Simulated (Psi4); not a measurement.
**A workflow on CO (carbon monoxide)**

We compute a geometry optimisation (B3LYP-D3(BJ)/6-31G*), then vibrational wavenumbers, then a single-point energy (MP2/cc-pVTZ) of CO (carbon monoxide). 

The calculation is run with Psi4 1.11.

**Experimental background.**

From NIST CCCBDB, for the gas: dipole moment 0.11 D.

The results are compared with them further down.

**1. The molecule**

CO: 2 atoms, total charge 0, spin state singlet. As SMILES, `[C-]#[O+]`. The shape is that of a PBE0-D4/def2-TZVP optimisation. The run starts from this shape.

Bond lengths: C1–O2 1.123 Å.

**2. A geometry optimisation at B3LYP-D3(BJ)/6-31G(d) (density fitting, Cartesian functions) (run 1)**

job.in reads:

```
memory 1.6 GB

molecule {
  0 1
  C      0.479900    -0.155100     0.247200
  O     -0.479900     0.155100    -0.247200
  units angstrom
}

set globals {
  geom_maxiter 60
}

energy_value = optimize('b3lyp-d3bj/6-31G*')
```

On the command line:

```sh
$ psi4 job.in job.out -n 1
```

job.out:

```text
Psi4 1.11 release

gradient() will perform analytic gradient computation.

   => Loading Basis Set <=

    Name: 6-31G*
    Role: ORBITAL
    Keyword: BASIS

   => B3LYP-D3(BJ): Empirical Dispersion <=

        s6 =       1.000000
        s8 =       1.988900
        a1 =       0.398100
        a2 =       4.421100

         ---------------------------------------------------------
                                   SCF
                              RKS Reference
                        1 Threads,   1525 MiB Core
         ---------------------------------------------------------

  ==> Geometry <==

    Molecular point group: c2v
    Full point group: C_inf_v

    Geometry (in Angstrom), charge = 0, multiplicity = 1:

       Center              X                  Y                   Z               Mass
    ------------   -----------------  -----------------  -----------------  -----------------
         C            0.000000000000     0.000000000000     0.641815696848    12.000000000000
         O            0.000000000000    -0.000000000000    -0.481514815512    15.994914619570

  Running in c2v symmetry.

  Rotational constants: A = ************  B =      1.94849  C =      1.94849 [cm^-1]
  Rotational constants: A = ************  B =  58414.15024  C =  58414.15024 [MHz]
  Nuclear repulsion =   22.611783293223233

  Charge       = 0
  Multiplicity = 1
  Electrons    = 14
  Nalpha       = 7
  Nbeta        = 7

  ==> Algorithm <==

  SCF Algorithm Type is DF.
  DIIS enabled.
  MOM disabled.
  Fractional occupation disabled.
  Guess Type is SAD.
  Energy threshold   = 1.00e-08
  Density threshold  = 1.00e-08
  Integral threshold = 1.00e-12

  ==> Primary Basis <==

  Basis Set: 6-31G*
    Blend: 6-31G*
    Number of shells: 12
    Number of basis functions: 30
    Number of Cartesian functions: 30
    Spherical Harmonics?: false
    Max angular momentum: 2

  ==> DFT Potential <==

   => LibXC <=

    Version 7.1.2

   => Composite Functional: B3LYP-D3BJ2B <=

    B3LYP-d3bj2b Hyb-GGA Exchange-Correlation Functional

    Deriv               =              1
    GGA                 =           TRUE
    Meta                =          FALSE

    Exchange Hybrid     =           TRUE
    MP2 Hybrid          =          FALSE

   => Exchange Functionals <=

    0.0800   Slater exchange
    0.7200         Becke 88

   => Exact (HF) Exchange <=

    0.2000               HF

   => Correlation Functionals <=

    0.1900   Vosko, Wilk & Nusair (VWN5_RPA)
    0.8100   Lee, Yang & Parr

   => LibXC Density Thresholds  <==

    XC_HYB_GGA_XC_B3LYP:  1.00E-15

   => Molecular Quadrature <=

    Radial Scheme          =       TREUTLER
    Pruning Scheme         =           NONE
    Nuclear Scheme         =       TREUTLER

    Blocking Scheme        =         OCTREE
    BS radius alpha        =              1
    Pruning alpha          =              1
    Radial Points          =             75
    Spherical Points       =            302
    Total Points           =          42466
    Total Blocks           =            384
    Max Points             =            256
    Max Functions          =             30
    Weights Tolerance      =       1.00E-15

   => Loading Basis Set <=

    Name: (6-31G* AUX)
    Role: JKFIT
    Keyword: DF_BASIS_SCF

  ==> Integral Setup <==

  DFHelper Memory: AOs need 0.001 GiB; user supplied 1.082 GiB.
  SCF_SUBTYPE=INCORE selected. In-core MEM_DF algorithm will be used.
  Using in-core AOs.

  ==> MemDFJK: Density-Fitted J/K Matrices <==

    J tasked:                   Yes
    K tasked:                   Yes
    wK tasked:                   No
    Memory [MiB]:              1107
    Algorithm:                 Core
    Schwarz Cutoff:           1E-12
    Mask sparsity (%):       0.0000
    Fitting Condition:        1E-10

   => Auxiliary Basis Set <=

  Basis Set: (6-31G* AUX)
    Blend: CC-PVDZ-JKFIT
    Number of shells: 48
    Number of basis functions: 162
    Number of Cartesian functions: 162
    Spherical Harmonics?: false
    Max angular momentum: 3

  Cached 100.0% of DFT collocation blocks in 0.036 [GiB].

  Minimum eigenvalue in the overlap matrix is 7.6489872167E-03.
  Reciprocal condition number of the overlap matrix is 1.4469324046E-03.
    Using symmetric orthogonalization.

  ==> Pre-Iterations <==

  SCF Guess: Superposition of Atomic Densities via on-the-fly atomic UHF (no occupation information).

   -------------------------
    Irrep   Nso     Nmo
   -------------------------
     A1        16      16
     A2         2       2
     B1         6       6
     B2         6       6
   -------------------------
    Total      30      30
   -------------------------

  ==> Iterations <==

                           Total Energy        Delta E     RMS |[F,P]|

   @DF-RKS iter SAD:  -112.84508852619784   -1.12845e+02   0.00000e+00
   @DF-RKS iter   1:  -113.26121085128112   -4.16122e-01   2.00656e-02 ADIIS/DIIS
   @DF-RKS iter   2:  -113.14517848653296    1.16032e-01   3.69518e-02 ADIIS/DIIS
   @DF-RKS iter   3:  -113.30694963642362   -1.61771e-01   3.95095e-03 ADIIS/DIIS
   @DF-RKS iter   4:  -113.30961039580946   -2.66076e-03   4.27803e-04 ADIIS/DIIS
   @DF-RKS iter   5:  -113.30963292769854   -2.25319e-05   7.46219e-05 DIIS
   @DF-RKS iter   6:  -113.30963364823656   -7.20538e-07   7.32213e-06 DIIS
   @DF-RKS iter   7:  -113.30963365494267   -6.70612e-09   2.44281e-07 DIIS
   @DF-RKS iter   8:  -113.30963365495316   -1.04876e-11   1.49365e-08 DIIS
   @DF-RKS iter   9:  -113.30963365495315    1.42109e-14   3.49985e-09 DIIS
  Energy and wave function converged.

  ==> Post-Iterations <==

[... 20 lines left out ...]
    Final Occupation by Irrep:
[... 5 lines left out ...]
  @DF-RKS Final Energy:  -113.30963365495315
[... 3 lines left out ...]
    Nuclear Repulsion Energy =             22.6117832932232332
    One-Electron Energy =                -198.5440593873666728
    Two-Electron Energy =                  73.8593345565734154
    DFT Exchange-Correlation Energy =     -11.2359643468013459
    Empirical Dispersion Energy =          -0.0007277705817809
    VV10 Nonlocal Energy =                  0.0000000000000000
    Total Energy =                       -113.3096336549531458
[... 14 lines left out ...]
 Dipole X            :          0.0000000           -0.0000000           -0.0000000
 Dipole Y            :          0.0000000            0.0000000            0.0000000
 Dipole Z            :         -0.0401938           -0.0023137           -0.0425075
[... 70 lines left out ...]
    Weights Tolerance      =       1.00E-15
[... 33 lines left out ...]
	                                 ==> Convergence Check <==
[... 1 line left out ...]
	Measures of convergence in internal coordinates in au.
[... 4 lines left out ...]
	   Step    Total Energy     Delta E     Max Force     RMS Force      Max Disp      RMS Disp   ~
[... 1 line left out ...]
	  Convergence Criteria     1.00e-06 *    3.00e-04 *             o    1.20e-03 *             o~
[... 71 lines left out ...]
    Weights Tolerance      =       1.00E-15
[... 42 lines left out ...]
                           Total Energy        Delta E     RMS |[F,P]|
[... 1 line left out ...]
   @DF-RKS iter   0:  -113.29664168888844   -1.13297e+02   2.91674e-03
   @DF-RKS iter   1:  -113.31001882413065   -1.33771e-02   8.87650e-04 ADIIS/DIIS
   @DF-RKS iter   2:  -113.30965494854111    3.63876e-04   1.96543e-03 ADIIS/DIIS
   @DF-RKS iter   3:  -113.31012128356051   -4.66335e-04   1.33798e-04 ADIIS/DIIS
   @DF-RKS iter   4:  -113.31012374879815   -2.46524e-06   2.26597e-05 DIIS
   @DF-RKS iter   5:  -113.31012382487816   -7.60800e-08   1.23134e-06 DIIS
   @DF-RKS iter   6:  -113.31012382511292   -2.34763e-10   1.81799e-07 DIIS
   @DF-RKS iter   7:  -113.31012382511727   -4.34852e-12   7.78038e-09 DIIS
  Energy and wave function converged.
[... 6 lines left out ...]
    Final Occupation by Irrep:
[... 5 lines left out ...]
  @DF-RKS Final Energy:  -113.31012382511727
[... 3 lines left out ...]
    Nuclear Repulsion Energy =             22.3618953921562635
    One-Electron Energy =                -198.0726164942421406
    Two-Electron Energy =                  73.6268655197448254
    DFT Exchange-Correlation Energy =     -11.2255405083380548
    Empirical Dispersion Energy =          -0.0007277344381686
    VV10 Nonlocal Energy =                  0.0000000000000000
    Total Energy =                       -113.3101238251172731
[... 14 lines left out ...]
 Dipole X            :          0.0000000            0.0000000            0.0000000
 Dipole Y            :          0.0000000           -0.0000000           -0.0000000
 Dipole Z            :         -0.0237774           -0.0023395           -0.0261169
[... 39 lines left out ...]
    Weights Tolerance      =       1.00E-15
[... 33 lines left out ...]
	                                 ==> Convergence Check <==
[... 1 line left out ...]
	Measures of convergence in internal coordinates in au.
[... 4 lines left out ...]
	   Step    Total Energy     Delta E     Max Force     RMS Force      Max Disp      RMS Disp
[... 1 line left out ...]
	  Convergence Criteria     1.00e-06 *    3.00e-04 *             o    1.20e-03 *             o
[... 60 lines left out ...]
    Weights Tolerance      =       1.00E-15
[... 11 lines left out ...]
  Cached 100.0% of DFT collocation blocks in 0.036 [GiB].

  Minimum eigenvalue in the overlap matrix is 7.9290484548E-03.
  Reciprocal condition number of the overlap matrix is 1.5084354657E-03.
    Using symmetric orthogonalization.

  ==> Iterations <==

                           Total Energy        Delta E     RMS |[F,P]|

   @DF-RKS iter   0:  -113.30801406020221   -1.13308e+02   4.49181e-04
   @DF-RKS iter   1:  -113.31013093732049   -2.11688e-03   1.38174e-04 ADIIS/DIIS
   @DF-RKS iter   2:  -113.31012219788580    8.73943e-06   3.04848e-04 ADIIS/DIIS
   @DF-RKS iter   3:  -113.31013342965700   -1.12318e-05   1.93722e-05 DIIS
   @DF-RKS iter   4:  -113.31013348156108   -5.19041e-08   3.63502e-06 DIIS
   @DF-RKS iter   5:  -113.31013348352216   -1.96108e-09   1.92746e-07 DIIS
   @DF-RKS iter   6:  -113.31013348352799   -5.82645e-12   2.91334e-08 DIIS
   @DF-RKS iter   7:  -113.31013348352806   -7.10543e-14   1.31266e-09 DIIS
  Energy and wave function converged.

  ==> Post-Iterations <==

   Electrons on quadrature grid:
      Ntotal   =   13.9999998971 ; deviation = -1.029e-07

    Orbital Energies [Eh]
    ---------------------

    Doubly Occupied:

       1A1   -19.258060     2A1   -10.304342     3A1    -1.157976
       4A1    -0.570046     1B2    -0.467442     1B1    -0.467442
       5A1    -0.371461

    Virtual:

       2B1    -0.021758     2B2    -0.021758     6A1     0.262425
       3B2     0.511757     3B1     0.511757     7A1     0.575207
       8A1     0.749378     9A1     0.799585     4B1     0.916329
[... 4 lines of this table left out ...]
      15A1     3.673260    16A1     3.900543

    Final Occupation by Irrep:
             A1    A2    B1    B2
    DOCC [     5,    0,    1,    1 ]
    NA   [     5,    0,    1,    1 ]
    NB   [     5,    0,    1,    1 ]

  @DF-RKS Final Energy:  -113.31013348352806

   => Energetics <=

    Nuclear Repulsion Energy =             22.3233022142752766
    One-Electron Energy =                -197.9996899625040214
    Two-Electron Energy =                  73.5909203961949459
    DFT Exchange-Correlation Energy =     -11.2239384028925837
    Empirical Dispersion Energy =          -0.0007277286016847
    VV10 Nonlocal Energy =                  0.0000000000000000
    Total Energy =                       -113.3101334835280625

Computation Completed

Properties will be evaluated at   0.000000,   0.000000,   0.000000 [a0]

Properties computed using the SCF density matrix

 Multipole Moments:

 ------------------------------------------------------------------------------------
     Multipole            Electronic (a.u.)      Nuclear  (a.u.)        Total (a.u.)
 ------------------------------------------------------------------------------------

 L = 1.  Multiply by 2.5417464519 to convert [e a0] to [Debye]
 Dipole X            :          0.0000000            0.0000000            0.0000000
 Dipole Y            :          0.0000000            0.0000000            0.0000000
 Dipole Z            :         -0.0212078           -0.0023436           -0.0235514
 Magnitude           :                                                    0.0235514

 ------------------------------------------------------------------------------------

	total time  =          0 seconds =       0.00 minutes

         ------------------------------------------------------------
                                   SCF GRAD
         ------------------------------------------------------------

  ==> Geometry <==

    Molecular point group: c2v
    Full point group: C_inf_v

    Geometry (in Angstrom), charge = 0, multiplicity = 1:

       Center              X                  Y                   Z               Mass
    ------------   -----------------  -----------------  -----------------  -----------------
         C           -0.000000000000     0.000000000000     0.650109796123    12.000000000000
         O            0.000000000000     0.000000000000    -0.487737367721    15.994914619570

  Nuclear repulsion =   22.323302214275277

   => Molecular Quadrature <=

    Radial Scheme          =       TREUTLER
    Pruning Scheme         =           NONE
    Nuclear Scheme         =       TREUTLER

    Blocking Scheme        =         OCTREE
    BS radius alpha        =              1
    Pruning alpha          =              1
    Radial Points          =             75
    Spherical Points       =            302
    Total Points           =          42476
    Total Blocks           =            385
    Max Points             =            255
    Max Functions          =             30
    Weights Tolerance      =       1.00E-15

  -Total Gradient:
     Atom            X                  Y                   Z
    ------   -----------------  -----------------  -----------------
       1       -0.000000000000    -0.000000000000    -0.000244529868
       2       -0.000000000000     0.000000000000     0.000249805357

	total time  =          0 seconds =       0.00 minutes

    			-----------------------------------------

    			 OPTKING 3.0: for geometry optimizations

    			        with contributions from

    			-----------------------------------------

	                            ===> Fragment 1 <==

	 Z (Atomic Numbers)          Masses                          Geom
	       6.000000            12.000000         -0.00000000  0.00000000  1.22852947
	       8.000000            15.994915          0.00000000  0.00000000 -0.92169005

	 - Coordinate -           - BOHR/RAD -       - ANG/DEG -
	 R(1,2)           =         2.150220           1.137847

	        --- Internal Coordinate Step in ANG or DEG, aJ/ANG or AJ/DEG ---
	-------------------------------------------------------------------------------
	           Coordinate      Previous         Force          Change          New
	           ----------      --------        ------          ------        ------
	               R(1,2)       1.13785        0.00204        0.00010       1.13795
	-------------------------------------------------------------------------------

	                                 ==> Convergence Check <==

	Measures of convergence in internal coordinates in au.

	Criteria marked as inactive (o), active & met (*), and active & unmet ( ).

	----------------------------------------------------------------------------------------------
	   Step    Total Energy     Delta E     Max Force     RMS Force      Max Disp      RMS Disp
	----------------------------------------------------------------------------------------------
	  Convergence Criteria     1.00e-06 *    3.00e-04 *             o    1.20e-03 *             o
	----------------------------------------------------------------------------------------------
	     3    -113.31013348   -9.66e-06      2.47e-04 *    2.47e-04 o    1.85e-04 *    1.85e-04 o  ~
	----------------------------------------------------------------------------------------------

Next Geometry in Ang
	Fragment 1 (Ang)

	    C  -0.0000000000   0.0000000000   0.6501588464
	    O   0.0000000000   0.0000000000  -0.4877864180

    Final optimized geometry and variables:
    Molecular point group: c2v
    Full point group: C_inf_v

    Geometry (in Angstrom), charge = 0, multiplicity = 1:

    C            0.000000000000     0.000000000000     0.650109796123
    O            0.000000000000    -0.000000000000    -0.487737367721

    Psi4 run time: 0:00:03.50

[set-up sections that repeat, and orbital energies of the middle runs, are left out above]
```

On the terminal:

```text
Optimizer: Optimization complete!
```

It took 4.5 s on 1 thread of Intel Xeon 6975P-C (Granite Rapids), shared host; peak memory 0.26 GiB.

Steps, from the record of the run:

```tsv
step	energy from the first frame kept (eV)	largest force (eV/Å)
0	0.0000	1.8936
1	-0.0133	0.2563
2	-0.0136	0.0128
```

After the run. Bond lengths: C1–O2 1.138 Å.

(Continued in part 2 of 2.)
